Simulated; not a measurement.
According to PBE+D3(BJ) in a plane-wave PAW code, Mg in the hcp (Mg type) structure (P6_3/mmc) relaxes to a = 3.151 Å, c = 5.048 Å. Mg has 12 nearest neighbours from 3.11 Å (anticuboctahedral).

Electronic character: metallic (no gap).

Measured, for comparison: V (Å³/atom) 22.65 [static lattice; 0 K; as given in K. Lejaeghere, V. Van Speybroeck, G. Van Oost et al., Critical reviews in solid state and materials sciences (2013), arXiv:1204.2733] against 21.70. The calculation is for a static lattice.

The cell was relaxed with PBE+D3(BJ) under the symmetry of its start. The pairwise dispersion correction was not fitted to metals. Axis ratios of metals converge slowly with the k-mesh, so a and c are less sure than the volume.

Potentials: the later of the program's two PAW sets.
